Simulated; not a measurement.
Task: KZnF3 (cubic perovskite, Pm-3m) is relaxed with the unnamed program at the PBEsol level (PAW). What lattice parameters of the conventional cell result?

Result: a = 4.052 Å.

Task: Is it a metal or does it have a gap at this level?

Result: A gap of 3.71 eV, indirect.

Measured, for comparison: a (Å) 4.055 [room temperature; as given in R. M. Dubrovin, A. C. Garcia-Castro, N. V. Siverin et al., Physical review. B. (2021), arXiv:2110.13026] against 4.052. The calculation is for a static lattice.

The cell was relaxed with PBEsol under the symmetry of its start.

Potentials: the later of the program's two PAW sets.
